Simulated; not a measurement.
**Vanadium, bcc: r²SCAN0 at the r²SCAN geometry**

How do the levels change when part of the exchange is made exact, and what does it cost? Spin polarisation is left out. The cell comes from an earlier r²SCAN relaxation. Exact exchange is dear, so the k-mesh is coarse, and r²SCAN is run on the same mesh for comparison.

Program: an electronic-structure code. Level of theory: DFT, plane waves (500 eV) with PBE-made PAW files, scalar-relativistic; functionals as named at each step. These are calculated values, not measurements.

**Experimental background.**

Inelastic x-ray scattering and diffraction on single crystals in a diamond anvil cell, with helium or neon as the medium, place the onset of the rhombohedral (R-3m) distortion between 34 and 39 GPa at room temperature [3]. Earlier powder diffraction, quoted in the same paper, put the transition at 69 GPa [3]. The onset depends on how hydrostatic the pressure is, which may explain part of the difference.

Four-wire resistance of a 100 nm film grown by molecular beam epitaxy on Si/Si-N shows superconductivity setting in at about 5.2 K, in nominally zero field [4]. A 30 nm evaporated film on oxidised silicon has Tc = 4.18 K [5]. Both lie below the usual bulk value of about 5.4 K.

Electronic Raman scattering from an electropolished single crystal gives an electron-phonon coupling constant of 0.87, between the transport and McMillan values tabulated with it [2].

Dynamic nanoindentation of an ultra-fine-grained polycrystal (200 nm grains) gives a Young's modulus of 144 ± 1 GPa [1]. This is high against the usual 130 GPa or so.

Resonant soft x-ray Bragg diffraction from a V/Fe superlattice on MgO(001) gives peaks in the real refractive index of vanadium of 1.0065 at 513.6 eV (L3) and 1.0033 at 520.4 eV (L2) [6].

Sources

[1] "Dynamic nanoindentation testing: is there an influence on a material’s hardness?" (2017, doi:10.1080/21663831.2017.1331384)
[2] "Electronic Raman scattering in metals: effects of electron-phonon coupling" (2012, arXiv:1204.4582)
[3] "Phonon triggered rhombohedral lattice distortion in vanadium at high pressure" (2016, doi:10.1038/srep31887)
[4] "Crystal-Chemical Origins of the Ultrahigh Conductivity of Metallic Delafossites" (2023, arXiv:2308.14257)
[5] "On the origin of the controversial electrostatic field effect in superconductors" (2021, doi:10.1038/s41467-021-22998-0)
[6] "Refractive index of vanadium determined by resonant diffraction of soft x-rays" (2012, arXiv:1201.0109)

The runs below aren't set against these values.

## Step 1: The structure to begin with

Symmetry: Im-3m, No. 229, cubic system. Conventional cell: a = 2.984 Å, b = 2.984 Å, c = 2.984 Å, α = 90.00°, β = 90.00°, γ = 90.00°. V (site symmetry m-3m) is surrounded by 8 V at 2.58 Å.

As a file:

```cif
data_structure
_symmetry_space_group_name_H-M 'Im-3m'
_symmetry_Int_Tables_number 229
_cell_length_a 2.9835
_cell_length_b 2.9835
_cell_length_c 2.9835
_cell_angle_alpha 90.000
_cell_angle_beta 90.000
_cell_angle_gamma 90.000
_cell_volume 26.56
loop_
_atom_site_label
_atom_site_type_symbol
_atom_site_symmetry_multiplicity
_atom_site_Wyckoff_symbol
_atom_site_fract_x
_atom_site_fract_y
_atom_site_fract_z
_atom_site_occupancy
V1 V 2 a 0.00000 0.00000 0.00000 1
```

## Step 2: r²SCAN on the coarse mesh

The run with r²SCAN.

Input file input.yaml:

```yaml
crystal:
  lattice:
    - [-1.4917693458, 1.4917693458, 1.4917693458]
    - [1.4917693458, -1.4917693458, 1.4917693458]
    - [1.4917693458, 1.4917693458, -1.4917693458]
  atoms:
    - { symbol: V, position: [0.0, 0.0, 0.0] }
hamiltonian:
  xc: r2scan
  pseudopotentials:
    kind: paw
    paw:
      V: "pseudopotentials/V.paw"
basis:
  ecutwfc: 500
  fft_grid_basis: typed
kpoints:
  mp_grid: { grid: [8, 8, 8], shift: [0, 0, 0] }
magnetization:
  spin_polarized: false
scf:
  occupations: { method: fermi_dirac, width: 0.1 }
```

The program printed, cut to the lines that bear on the results:

```text
Warning: RAYON_NUM_THREADS=4 ignored (pool sized by the plan → 4); use --threads N
[...]
Pseudopotentials: kind: paw
Pseudopotential: V, paw, valence charge 13, recommended cutoff 500 eV (meta_gga), <dir>
Functional definition: r2SCAN
[...]
Crystal: 1 atoms, lattice volume = 13.279 Å³
Basis set: ecut = 500 eV, 321 PW (Γ), exchange–correlation on 80×80×80 points (64 copies of the dense FFT grid, shifted against one another)
Bands: 11, of which v1, the nominal top of the filled ones, is band 7 counted from 1 (6 counted from 0)
Symmetry: 48 space group operations
Space group: Im-3m (ITA 229), of the structure as read, at distance tolerance 2.4e-5 Å
k-points: 29 of 512
[...]
SCF iter   1: F=—  HF=-2917.072020 eV  |F-HF|=—  |Δ(HF+E_count)|=         —  Δρ=1.47e-2  dr2=1.99e-2  dr2_τ=2.05e-2  ethr=1.77e-3  ⟨swp⟩=4.2  Hψ=1609  notcnv=0
[...]
SCF iter   6: F=-2917.100717 eV  HF=-2917.100717 eV  |F-HF|=1.23e-9  |Δ(HF+E_count)|=   2.30e-7  Δρ=1.66e-5  dr2=2.36e-8  dr2_τ=1.03e-9  ethr=7.69e-10  ⟨swp⟩=2.7  Hψ=642  notcnv=0
[...]
SCF converged after 6 iterations
Free energy (F): -2917.100717 eV
[...]
E sigma→0 (E₀):  -2917.075058 eV
Entropy (-TS):   -0.051318 eV (-51.318 meV/atom)
Fermi energy:    16.782382 eV
[...]
```

Run time: 0.34 s. Hardware: 4 threads of an x86-64 CPU, shared host; peak memory 0.34 GiB.

## Step 3: r²SCAN0, coarse mesh

The run with r²SCAN0.

input.yaml, as its differences from that of step 2:

```diff
@@ -8,3 +8,3 @@
 hamiltonian:
-  xc: r2scan
+  xc: r2scan0
   pseudopotentials:
```

The program printed, cut to the lines that bear on the results:

```text
Warning: RAYON_NUM_THREADS=4 ignored (pool sized by the plan → 4); use --threads N
[...]
[... 2 set-up lines as earlier in the session ...]
Functional definition: r2SCAN0
[...]
Crystal: 1 atoms, lattice volume = 13.279 Å³
Basis set: ecut = 500 eV, 321 PW (Γ), exchange–correlation on 80×80×80 points (64 copies of the dense FFT grid, shifted against one another)
Bands: 11, of which v1, the nominal top of the filled ones, is band 7 counted from 1 (6 counted from 0)
[... 2 set-up lines as earlier in the session ...]
k-points: 29 of 512
[...]
SCF iter   1: F=—  HF=-2917.074180 eV  |F-HF|=—  |Δ(HF+E_count)|=         —  Δρ=1.51e-2  dr2=2.10e-2  dr2_τ=2.04e-2  ethr=1.77e-3  ⟨swp⟩=5.5  Hψ=1243  notcnv=0
[...]
Frozen-core exchange: fock
[...]
hybrid outer 1: dexx = +1.110e-2 eV, tail = 9.60e-3 eV
[...]
hybrid outer 4: dexx = +1.871e-9 eV, tail = 1.25e-9 eV, Δε = 2.21e-4 eV (about 1.34e-4 eV left of the loop's levels)
hybrid SCF converged: 4 outer / 20 inner (+8 warm-up), last move |dexx| = 1.87e-9 eV, tail = 1.25e-9 eV
Stability not checked: this state was not tested for a lower state beside it, because the functional holds exact exchange (a hybrid, or Hartree-Fock), whose exchange loop this test does not read (fock_operator; see scf.lower_state_search)
Free energy (F): -2914.653444 eV
Frozen-core exchange: fock
[...]
E sigma→0 (E₀):  -2914.644353 eV
Entropy (-TS):   -0.018183 eV (-18.183 meV/atom)
Fermi energy:    16.656214 eV
[...]
--- Band table (eV; the first three rows and the last of 29) ---
  k-point 0: bands = ["-54.3378", "-25.0872", "-25.0872", "-25.0872", "8.0838", "17.8214", "17.8214", "17.8214", "20.7362"]
[...]
  guard bands above this table: 2 of the run's 11 bands. The solve was not asked for them (output.publish_guard_bands: true or output.eigenvalues: true publishes all)
```

Run time: 4.1 s. Hardware: 4 threads of an x86-64 CPU, shared host; peak memory 1.1 GiB.

## Step 4: The functionals compared

| functional | gap on the mesh | Fermi energy (eV) | SCF cycles | exchange loops | CPU time |
| --- | --- | --- | --- | --- | --- |
| r²SCAN | none (levels filled in part) | 16.782 | 6 | - | 0.62 s |
| r²SCAN0 | none (levels filled in part) | 16.656 | 28 | 4 | 12 s |

## Step 5: Results

```
                             quantity                         value
                          r²SCAN: gap  none (levels filled in part)
                         r²SCAN0: gap  none (levels filled in part)
  r²SCAN0: SCF cycles, exchange loops                         28, 4
r²SCAN0: CPU time over that of r²SCAN                            20
```

**Reading.** Both r²SCAN and r²SCAN0 leave levels filled in part. The hybrid took 20 times as much CPU time as r²SCAN on the same settings. r²SCAN0 needed 4 outer loops of the exchange operator. The cell taken over is 4 % smaller than the measured one (13.83 Å³/atom, COD). Absolute energies differ from functional to functional, by eV per atom at times, and say nothing by themselves.
